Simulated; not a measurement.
# The cluster PdSe2−: the relaxed shape and its frontier levels

Aim: characterise the cluster PdSe2− as a doublet: its structure, frontier levels and distribution of charge and spin.

The runs use an electronic-structure code, Gaussian basis; UKS PBE0-D4/def2-TZVPD.

Plan: a search for the lowest solution at PBE0-D4/def2-SVP; a single point at PBE0-D4/def2-TZVPD.

2 further runs of the same task are left out: 2 set aside as unsound or not needed. Runs told in other sessions of the task aren't counted.

### 1 The geometry

The doublet was relaxed beforehand with PBE0-D4/def2-TZVPD. At that level it is the lowest of the isomers that a small search found.

3 atoms, charge -1, spin multiplicity 2.

Atoms are counted from 1 here; the program's logs count them from 0.

Bond lengths: Pd1–Se2 2.425 Å, Pd1–Se3 2.425 Å, Se2–Se3 2.414 Å. Angles: Se2–Pd1–Se3 59.7°, Pd1–Se2–Se3 60.2°, Pd1–Se3–Se2 60.2°.

Pd takes a core potential in the def2 sets. No spin-orbit coupling is included. The ion is computed in the gas phase, without counter-ions or solvent.

Bonds by kind at the end (by distance):

```
 bond  count  shortest (Å)  longest (Å)
Pd–Se      2         2.425        2.425
Se–Se      1         2.414        2.414
```

### 2 Searching for the lowest solution, PBE0-D4/def2-SVP

start.molden holds the orbitals of an earlier run on this state, given as this run's starting guess.

Input file in.yaml:

```yaml
crystal:
  periodic: [false, false, false]
  atoms:
    - {symbol: Pd, position_ang: [-1.051982, -0.910657, 0.177326]}
    - {symbol: Se, position_ang: [0.541352, 0.668841, 1.098959]}
    - {symbol: Se, position_ang: [0.510640, 0.241816, -1.276286]}
basis:
  gaussian: {orbitals: def2-SVP, initial_orbitals: start.molden}
total_charge: -1
magnetization: {spin_polarized: true, initial_magnetization: 1}
hamiltonian: {xc: pbe0, dispersion: d4}
output: {orbitals: {seedname: orbitals}}
```

Launch:

```console
$ dft run in.yaml --threads 4 --pin off --events-out ev --progress --plain --max-ram 3916MiB
```

The program printed:

```text
Functional definition: PBE0
  name "PBE0"
  cite "Adamo & Barone, J. Chem. Phys. 110, 6158 (1999) doi:10.1063/1.478522"
  cite "Perdew, Burke & Ernzerhof, Phys. Rev. Lett. 77, 3865 (1996) doi:10.1103/PhysRevLett.77.3865"
  parent pbe
  parameter a = 0.25
  parameter kappa = 0.804
  parameter beta = 0.06672455060314922
  exchange = (1 - a)*pbe_x(kappa = kappa, mu = beta*pi^2/3) + a*exact_x
  correlation = pbe_c(beta = beta)
946 factors; integrals over basis functions are off by at most 9.0e-4 eV
mean field evaluation 1: about -134149.7993 eV, gradient 4.8e0 eV
mean field evaluation 2: about -134149.8842 eV, gradient 1.1e-1 eV
mean field evaluation 4: about -134149.9442 eV, gradient 1.0e-3 eV
mean field evaluation 8: about -134149.9442 eV, gradient 2.8e-5 eV
mean field evaluation 16: about -134149.9419 eV, gradient 4.6e-1 eV
mean field evaluation 32: about -134149.9442 eV, gradient 1.6e-5 eV
mean field -134149.94420319 eV, -4929.9195193691 hartree, gradient 1.0e-5 eV, S^2 0.761012; 6 other end points of the search recorded, 0 dependent functions left out
reference -134149.94423239 eV, -4929.9195204421 hartree; 44, 43 occupied and 51, 52 virtual orbitals, 946 factors
Total energy: -134150.05882920 eV, -4929.9237317974 hartree
```

Wall time 6.5 s (4 threads of Arm Neoverse V1, shared host).

Report: HOMO 0.26 eV, LUMO 2.21 eV (over both spins); ⟨S²⟩ 0.761 (pure: 0.75). Doubts: highest occupied level lies above zero.

### 3 Single point, PBE0-D4/def2-TZVPD

Edit in.yaml of step 2 so:

```diff
@@ -7,3 +7,3 @@
 basis:
-  gaussian: {orbitals: def2-SVP, initial_orbitals: start.molden}
+  gaussian: {orbitals: def2-TZVPD, initial_orbitals: start.molden}
 total_charge: -1
@@ -11,2 +11,3 @@
 hamiltonian: {xc: pbe0, dispersion: d4}
+scf: {omitted_lower_state_checks: [starts]}
 output: {orbitals: {seedname: orbitals}}
```

Launched as before.

The program printed:

```text
Functional definition: PBE0
  name "PBE0"
  cite "Adamo & Barone, J. Chem. Phys. 110, 6158 (1999) doi:10.1063/1.478522"
  cite "Perdew, Burke & Ernzerhof, Phys. Rev. Lett. 77, 3865 (1996) doi:10.1103/PhysRevLett.77.3865"
  parent pbe
  parameter a = 0.25
  parameter kappa = 0.804
  parameter beta = 0.06672455060314922
  exchange = (1 - a)*pbe_x(kappa = kappa, mu = beta*pi^2/3) + a*exact_x
  correlation = pbe_c(beta = beta)
these checks for a lower state are left out or cut short: starts
1113 factors; integrals over basis functions are off by at most 9.8e-4 eV
mean field evaluation 1: about -134165.9124 eV, gradient 1.1e2 eV
mean field evaluation 2: about -134166.8245 eV, gradient 3.0e0 eV
mean field evaluation 4: about -134167.1386 eV, gradient 4.3e-1 eV
mean field evaluation 8: about -134167.1409 eV, gradient 4.7e-5 eV
mean field -134167.14089929 eV, -4930.5514862946 hartree, gradient 1.9e-5 eV, S^2 0.761759; 0 other end points of the search recorded, 0 dependent functions left out
reference -134167.14093299 eV, -4930.5514875328 hartree; 44, 43 occupied and 110, 111 virtual orbitals, 1113 factors
Total energy: -134167.25552980 eV, -4930.5556988881 hartree
Checks for a lower state left out: starts
```

Run time: 6.5 s. Hardware: 4 threads of Arm Neoverse V1, shared host; peak memory 0.56 GiB.

From the report: HOMO -0.17 eV, LUMO 1.89 eV (over both spins); ⟨S²⟩ 0.762 (pure: 0.75).

Mulliken charges, from this run's orbitals:

```
atom  value (e)
 Pd1      -0.26
 Se2      -0.37
 Se3      -0.37
```

Mulliken spin populations:

```
atom  value (e)
 Pd1       0.39
 Se2       0.31
 Se3       0.31
```

Largest Mayer bond orders: Pd1–Se2 0.90; Pd1–Se3 0.90; Se2–Se3 0.77.

The fields below are evaluated on a grid from the run's orbitals.

Frontier orbitals at PBE0-D4/def2-TZVPD (alpha spin), with the share of their density that lies nearest to each atom:

```
orbital  energy (eV)                             lies on
 HOMO-1        -0.41  Pd1 35 %; Se2, Se3 about 33 % each
   HOMO        -0.29  Se2, Se3 about 44 % each; Pd1 11 %
   LUMO         2.04   Pd1 88 %; Se2, Se3 about 6 % each
```

ELF in a plane through or near 3 of the atoms.

Ten even steps from '0' (0.00) to '9' (0.77):
```
0000000000000000000000000000
0000000000000000000000000000
0000000000001112221110000000
0000000000123456666532100000
0000000111246787789875310000
0000000112258843327997520000
0000000122248837744998520000
0000001234336748663897420000
0000012589743632236864200000
0000126973684267887531000000
0000126952684267887531000000
0000012589743633337864200000
0000001234336839964897420000
0000000112248839944998520000
0000000112258842237997520000
0000000111246787789875310000
0000000000123456666532100000
0000000000001122221110000000
0000000000000000000000000000
0000000000000000000000000000
```
The map spans 8.0 Å across and 7.6 Å up, centred on the molecule. Atoms in the plane (x, y in Å): Pd1 (-1.4, 0.0), Se2 (0.7, -1.2), Se3 (0.7, 1.2).

log10 of the density (e/Å³) in the same plane.

Values, 10 rows by 14 columns:
```
-4.0 -4.0 -3.9 -3.6 -3.4 -3.1 -2.9 -2.7 -2.7 -2.8 -3.0 -3.3 -3.7 -4.0
-4.0 -3.7 -3.4 -3.0 -2.7 -2.4 -2.0 -1.7 -1.7 -1.8 -2.1 -2.6 -3.1 -3.6
-3.7 -3.2 -2.7 -2.2 -1.9 -1.5 -1.1 -0.5 -0.3 -0.6 -1.2 -1.8 -2.5 -3.2
-3.4 -2.7 -2.1 -1.5 -1.0 -0.9 -0.5  0.8  1.9  0.2 -0.7 -1.5 -2.3 -3.0
-3.0 -2.2 -1.3 -0.3  0.6  0.6 -0.2  0.0  0.5 -0.2 -0.8 -1.6 -2.4 -3.1
-3.0 -2.1 -1.1  0.2  1.0  1.0  0.1 -0.3 -0.2 -0.5 -1.0 -1.8 -2.5 -3.2
-3.2 -2.4 -1.7 -0.9 -0.3 -0.3 -0.4  0.9  2.1  0.2 -0.7 -1.5 -2.3 -3.0
-3.5 -2.9 -2.3 -1.8 -1.4 -1.2 -0.7  0.1  0.5 -0.1 -0.8 -1.6 -2.4 -3.1
-3.9 -3.4 -3.0 -2.6 -2.3 -2.0 -1.5 -1.1 -0.9 -1.2 -1.6 -2.2 -2.8 -3.4
-4.0 -3.9 -3.6 -3.3 -3.0 -2.7 -2.4 -2.1 -2.1 -2.2 -2.5 -2.9 -3.3 -3.8
```
The map spans 8.0 Å across and 7.6 Å up, centred on the molecule. Atoms in the plane (x, y in Å): Pd1 (-1.4, 0.0), Se2 (0.7, -1.2), Se3 (0.7, 1.2).

On the surface of density 0.002 e/bohr³ the electrostatic potential runs from -5.64 V near Se2 to -2.15 V near Pd1.

The spin density lies nearest to Pd1 43 %; Se2, Se3 about 29 % each.

### 4 What came out

| quantity | value |
| --- | --- |
| point group | C2v |
| near neighbours of the metal | Se 2.43, Se 2.43 Å |
| HOMO, LUMO at PBE0-D4/def2-TZVPD (over both spins) | -0.17, 1.89 eV |
| ⟨S²⟩ | 0.762 |
| charge on the metal (Mulliken, PBE0-D4/def2-TZVPD) | -0.26 e |
| spin on the metal (Mulliken) | 0.39 |

In words: Of 1 unpaired electron, 0.39 sit on the metal by Mulliken's count: the rest is spread on the ligands. No usable vibrations, so a minimum isn't proven. The alpha HOMO lies nearest to Se2, Se3 about 44 % each; Pd1 11 % and the alpha LUMO to Pd1 88 %; Se2, Se3 about 6 % each (shares on a coarse grid); over both spins the HOMO and the LUMO of beta spin, not drawn, take the frontier's place. Whether this spin is the lowest isn't tested here.

The anion's highest level is positive in at least one run, so there the basis alone may hold the extra electron.
